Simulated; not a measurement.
# C2H2ClFS: one molecule under many settings, part 2 of 2

Gaussian basis; the settings change from run to run. The steps go on from the part before.

## 6. PBE-QIDH/def2-TZVPP

Set apart from the defaults: relativity set to scalar, high accuracy.

in.yaml

```yaml
crystal:
  periodic: [false, false, false]
  atoms:
    - {symbol: F, position_ang: [-1.299813, -0.803912, 0.757473]}
    - {symbol: C, position_ang: [-0.337775, -0.515076, -0.155565]}
    - {symbol: Cl, position_ang: [0.893643, -1.798965, -0.128031]}
    - {symbol: C, position_ang: [0.339648, 0.767085, 0.207802]}
    - {symbol: S, position_ang: [0.570173, 1.969290, -0.821989]}
    - {symbol: H, position_ang: [-0.772883, -0.493390, -1.153647]}
    - {symbol: H, position_ang: [0.668208, 0.806969, 1.248256]}
basis:
  gaussian: {orbitals: def2-TZVPP}
hamiltonian: {xc: {name: PBE-QIDH}, pseudopotentials: {relativity: scalar}}
accuracy: high
output: {forces: true}
```

Launch:

```sh
> dft run in.yaml --threads 2 --pin off --events-out ev --progress --plain --max-ram 4352MiB
```

Output, cut to the lines that bear on the results:

```text
Functional definition: PBE-QIDH
  name "PBE-QIDH"
  cite "Brémond, Sancho-García, Pérez-Jiménez & Adamo, J. Chem. Phys. 141, 031101 (2014) doi:10.1063/1.4890314"
  cite "Perdew, Burke & Ernzerhof, Phys. Rev. Lett. 77, 3865 (1996) doi:10.1103/PhysRevLett.77.3865"
[...]
3410 factors; integrals over basis functions are off by at most 4.9e-9 eV
[...]
mean field -28218.72323117 eV, -1037.0189514079 hartree, gradient 7.4e-8 eV, S^2 0.000000; 0 other end points of the search recorded, 0 dependent functions left out
13 core orbitals not correlated: weight in the atoms' cores, before any rotation towards them, 1.000 or more for the frozen orbitals, at most 0.000 for the correlated occupied ones
reference -28218.72323205 eV, -1037.0189514401 hartree; 15, 15 occupied and 177, 177 virtual orbitals, 3410 factors
second order -28.54346004 eV of doubles, -0.00000000 eV of singles
[...]
Total energy: -28228.23771873 eV, -1037.3686023765 hartree
Relativity: scalar
Atom 0 at    -1.299813    -0.803912     0.757473 Å, force     0.242208     0.066511    -0.199981 eV/Å
Atom 1 at    -0.337775    -0.515076    -0.155565 Å, force    -0.023503    -0.176267    -0.036365 eV/Å
Atom 2 at     0.893643    -1.798965    -0.128031 Å, force    -0.237104     0.237187     0.011610 eV/Å
Atom 3 at     0.339648     0.767085     0.207802 Å, force     0.031959     0.078864     0.054896 eV/Å
Atom 4 at     0.570173     1.969290    -0.821989 Å, force    -0.040843    -0.200186     0.150295 eV/Å
Atom 5 at    -0.772883    -0.493390    -1.153647 Å, force     0.085216    -0.003894     0.217147 eV/Å
Atom 6 at     0.668208     0.806969     1.248256 Å, force    -0.057933    -0.002215    -0.197602 eV/Å
Dipole moment:    -0.012552     0.047092    -0.014006 e Å
```

Run time: 75 s. Hardware: 2 threads of Arm Neoverse V1, shared host; peak memory 1.2 GiB.

Largest force 0.336 eV/Å, dipole 0.24 D.

## 7. r2SCAN50/cc-pVTZ

Options: unrestricted orbitals, density fitting with def2-universal-jkfit.

in.yaml: that of step 6 with these lines changed.

```diff
@@ -11,5 +11,4 @@
 basis:
-  gaussian: {orbitals: def2-TZVPP}
-hamiltonian: {xc: {name: PBE-QIDH}, pseudopotentials: {relativity: scalar}}
-accuracy: high
-output: {forces: true}
+  gaussian: {orbitals: cc-pVTZ, fitting: {mean_field: def2-universal-jkfit}}
+magnetization: {spin_polarized: true, initial_magnetization: 0}
+hamiltonian: {xc: {name: r2SCAN50}}
```

The command is unchanged.

Output, cut to the lines that bear on the results:

```text
Functional definition: r2SCAN50
  name "r2SCAN50"
  cite "Bursch, Neugebauer, Ehlert & Grimme, J. Chem. Phys. 156, 134105 (2022) doi:10.1063/5.0086040"
  cite "Furness, Kaplan, Ning, Perdew & Sun, J. Phys. Chem. Lett. 11, 8208 (2020) doi:10.1021/acs.jpclett.0c02405"
  cite "Furness, Kaplan, Ning, Perdew & Sun, J. Phys. Chem. Lett. 11, 9248 (2020) doi:10.1021/acs.jpclett.0c03077"
  parent r2scan
[...]
519 factors; integrals over basis functions are off by at most 9.3e-1 eV
[...]
mean field -28177.72605870 eV, -1035.5123331086 hartree, gradient 1.5e-5 eV, S^2 0.000000; 2 other end points of the search recorded, 0 dependent functions left out
reference -28177.72606438 eV, -1035.5123333172 hartree; 28, 28 occupied and 158, 158 virtual orbitals, 519 factors
Total energy: -28177.72606438 eV, -1035.5123333172 hartree
```

Wall time 19 s (2 threads of Arm Neoverse V1, shared host).

⟨S²⟩ 0.000.

## 8. wB97/cc-pVTZ

Options: atoms shaken by 0.15 Å.

in.yaml

```yaml
crystal:
  periodic: [false, false, false]
  atoms:
    - {symbol: F, position_ang: [-1.341810, -0.618688, 0.635606]}
    - {symbol: C, position_ang: [-0.492745, -0.378690, -0.096998]}
    - {symbol: Cl, position_ang: [0.926491, -1.758285, -0.098864]}
    - {symbol: C, position_ang: [0.337535, 0.655156, 0.236416]}
    - {symbol: S, position_ang: [0.707122, 1.945972, -0.920513]}
    - {symbol: H, position_ang: [-0.706309, -0.367775, -1.189080]}
    - {symbol: H, position_ang: [0.798233, 0.775089, 1.169724]}
basis:
  gaussian: {orbitals: cc-pVTZ}
hamiltonian: {xc: {name: wB97}}
```

The command is unchanged.

Output, cut to the lines that bear on the results:

```text
Functional definition: wB97
  name "wB97"
  cite "Chai & Head-Gordon, J. Chem. Phys. 128, 084106 (2008) doi:10.1063/1.2834918"
  cite "Becke, J. Chem. Phys. 107, 8554 (1997) doi:10.1063/1.475007"
[...]
  # The coefficients of nought are those of the uniform gas.
[...]
      + integral(e_c_pw_opposite_spin*poly(b97_u_opposite, 1, cos1, cos2, cos3, cos4))
1135 factors; their error is unknown
295 factors; integrals over basis functions are off by at most 4.3e-5 eV
[...]
mean field -28179.77981748 eV, -1035.5878073517 hartree, gradient 6.4e-5 eV, S^2 0.000000; 0 other end points of the search recorded, 0 dependent functions left out
reference -28179.77980942 eV, -1035.5878070554 hartree; 28, 28 occupied and 158, 158 virtual orbitals, 1135 factors
Total energy: -28179.77980942 eV, -1035.5878070554 hartree
```

Run time: 9.5 s. Hardware: 2 threads of Arm Neoverse V1, shared host.

## 9. SPW92/aug-pcseg-2

Options: charge +1, multiplicity 2, coordinates scaled by 1.25.

in.yaml

```yaml
crystal:
  periodic: [false, false, false]
  atoms:
    - {symbol: F, position_ang: [-1.624766, -1.004891, 0.946842]}
    - {symbol: C, position_ang: [-0.422219, -0.643845, -0.194456]}
    - {symbol: Cl, position_ang: [1.117054, -2.248707, -0.160038]}
    - {symbol: C, position_ang: [0.424560, 0.958856, 0.259752]}
    - {symbol: S, position_ang: [0.712717, 2.461612, -1.027486]}
    - {symbol: H, position_ang: [-0.966104, -0.616737, -1.442058]}
    - {symbol: H, position_ang: [0.835260, 1.008711, 1.560320]}
basis:
  gaussian: {orbitals: aug-pcseg-2}
total_charge: 1
magnetization: {spin_polarized: true, initial_magnetization: 1}
hamiltonian: {xc: {name: SPW92}}
output: {forces: true}
```

Same command.

Output, cut to the lines that bear on the results:

```text
Functional definition: SPW92
  name "SPW92"
  cite "Dirac, Proc. Camb. Phil. Soc. 26, 376 (1930) doi:10.1017/S0305004100016108"
  cite "Slater, Phys. Rev. 81, 385 (1951) doi:10.1103/PhysRev.81.385"
  cite "Perdew & Wang, Phys. Rev. B 45, 13244 (1992) doi:10.1103/PhysRevB.45.13244"
[...]
1370 factors; their error is unknown
[...]
mean field -28052.76853247 eV, -1030.9202287187 hartree, gradient 8.8e-6 eV, S^2 0.774963; 8 other end points of the search recorded, 0 dependent functions left out
[...]
reference -28052.76860511 eV, -1030.9202313884 hartree; 28, 27 occupied and 256, 257 virtual orbitals, 1370 factors
Total energy: -28052.76860511 eV, -1030.9202313884 hartree
Atom 0 at    -1.624766    -1.004891     0.946842 Å, force     4.514753     1.488063    -3.935218 eV/Å
Atom 1 at    -0.422219    -0.643845    -0.194456 Å, force    -1.550394    -0.256881     0.317076 eV/Å
Atom 2 at     1.117054    -2.248707    -0.160038 Å, force    -2.671111     3.012124     0.085939 eV/Å
Atom 3 at     0.424560     0.958856     0.259752 Å, force     0.252829     0.784354    -0.493766 eV/Å
Atom 4 at     0.712717     2.461612    -1.027486 Å, force    -0.923943    -4.773706     3.987321 eV/Å
Atom 5 at    -0.966104    -0.616737    -1.442058 Å, force     1.553241    -0.287786     3.927859 eV/Å
Atom 6 at     0.835260     1.008711     1.560320 Å, force    -1.175375     0.033833    -3.889212 eV/Å
Dipole moment:     0.294687     1.043580    -0.328008 e Å
```

Wall time 24 s (2 threads of Arm Neoverse V1, shared host); peak memory 0.76 GiB.

Largest force 6.288 eV/Å, ⟨S²⟩ 0.775.

## 10. B97M-V/6-31G*

in.yaml

```yaml
crystal:
  periodic: [false, false, false]
  atoms:
    - {symbol: F, position_ang: [-1.299813, -0.803912, 0.757473]}
    - {symbol: C, position_ang: [-0.337775, -0.515076, -0.155565]}
    - {symbol: Cl, position_ang: [0.893643, -1.798965, -0.128031]}
    - {symbol: C, position_ang: [0.339648, 0.767085, 0.207802]}
    - {symbol: S, position_ang: [0.570173, 1.969290, -0.821989]}
    - {symbol: H, position_ang: [-0.772883, -0.493390, -1.153647]}
    - {symbol: H, position_ang: [0.668208, 0.806969, 1.248256]}
basis:
  gaussian: {orbitals: "6-31G*"}
hamiltonian: {xc: {name: B97M-V}}
output: {forces: true}
```

Same command.

Output, cut to the lines that bear on the results:

```text
Functional definition: B97M-V
  name "B97M-V"
  cite "Mardirossian & Head-Gordon, J. Chem. Phys. 142, 074111 (2015) doi:10.1063/1.4907719"
  cite "Becke, J. Chem. Phys. 107, 8554 (1997) doi:10.1063/1.475007"
  cite "Vydrov & Van Voorhis, J. Chem. Phys. 133, 244103 (2010) doi:10.1063/1.3521275"
  # Of w^i u^j: cxij and so on, Table III.
[...]
  gx(w, u) = cx00 + cx01*u + cx02*u^2 + (cx10 + cx11*u)*w
  gss(w, u) = css00 + css02*u^2 + css10*w + (css32*w^3 + css42*w^4)*u^2
  gos(w, u) = cos00 + cos01*u + cos03*u^3 + cos10*w + cos32*w^3*u^2
[...]
      + integral(e_c_pw_mod_opposite_spin*gos(b97_w_opposite, b97_u_opposite)) + vv10(b, c)
979 factors; their error is unknown
[...]
mean field -28172.56213850 eV, -1035.3225625413 hartree, gradient 1.6e-5 eV, S^2 0.000000; 0 other end points of the search recorded, 0 dependent functions left out
[...]
reference -28172.56217676 eV, -1035.3225639474 hartree; 28, 28 occupied and 59, 59 virtual orbitals, 979 factors
Total energy: -28172.56217676 eV, -1035.3225639474 hartree
Atom 0 at    -1.299813    -0.803912     0.757473 Å, force    -0.031346     0.010007     0.122231 eV/Å
Atom 1 at    -0.337775    -0.515076    -0.155565 Å, force    -0.147839     0.164211    -0.188680 eV/Å
Atom 2 at     0.893643    -1.798965    -0.128031 Å, force     0.191466    -0.215067     0.028505 eV/Å
Atom 3 at     0.339648     0.767085     0.207802 Å, force    -0.098643    -0.292631     0.278742 eV/Å
Atom 4 at     0.570173     1.969290    -0.821989 Å, force     0.080584     0.370739    -0.293768 eV/Å
Atom 5 at    -0.772883    -0.493390    -1.153647 Å, force     0.028339     0.012967     0.045626 eV/Å
Atom 6 at     0.668208     0.806969     1.248256 Å, force    -0.022562    -0.050226     0.007344 eV/Å
Dipole moment:    -0.063979     0.006112     0.030982 e Å
```

Wall time 7 s (2 threads of Arm Neoverse V1, shared host).

Largest force 0.480 eV/Å, dipole 0.34 D.

## 11. All runs side by side

| level | charge | multiplicity | geometry | functions | energy (eV) | time |
| --- | --- | --- | --- | --- | --- | --- |
| rPW86-PBE/STO-3G | 0 | 1 | relaxed | 35 | -27879.191 | 25 s |
| B97M-V/pcseg-2 | 1 | 2 | relaxed | 186 | -28166.538 | 54 s |
| wB97/def2-mTZVP | 0 | 1 | scaled | 107 | -28181.018 | 6 s |
| wPBEh/cc-pVTZ | 0 | 1 | shaken | 186 | -28171.587 | 6 s |
| PBE-QIDH/def2-TZVPP | 0 | 1 | relaxed | 205 | -28228.238 | 75 s |
| r2SCAN50/cc-pVTZ | 0 | 1 | relaxed | 186 | -28177.726 | 19 s |
| wB97/cc-pVTZ | 0 | 1 | shaken | 186 | -28179.780 | 9.5 s |
| SPW92/aug-pcseg-2 | 1 | 2 | scaled | 284 | -28052.769 | 24 s |
| B97M-V/6-31G* | 0 | 1 | relaxed | 87 | -28172.562 | 7 s |

## 12. Outcome

What follows sums up all 2 parts.

| quantity | value |
| --- | --- |
| runs | 9 |
| quickest | wB97/def2-mTZVP, 6 s |
| slowest | PBE-QIDH/def2-TZVPP, 75 s |
| spread of total energies, same state and geometry | 349.0 eV |
| dipole, same state and geometry | 0.24 to 1.70 D |

What this shows: Run time spans a factor of 12, from wB97/def2-mTZVP to PBE-QIDH/def2-TZVPP. The jobs differ in tasks and options as well as level. The totals spread over 349 eV; they can't be compared across methods or bases. Some of these runs are scalar-relativistic and others not, which shifts the totals of all-electron atoms past neon by eV; core potentials, where a basis has them, take the core out of the total altogether. At the PBE0-D4/def2-TZVP geometry and in the same state, runs without warnings or point charges leave forces up to 3.87 eV/Å (rPW86-PBE/STO-3G), against 3.9 eV/Å where the atoms were moved.
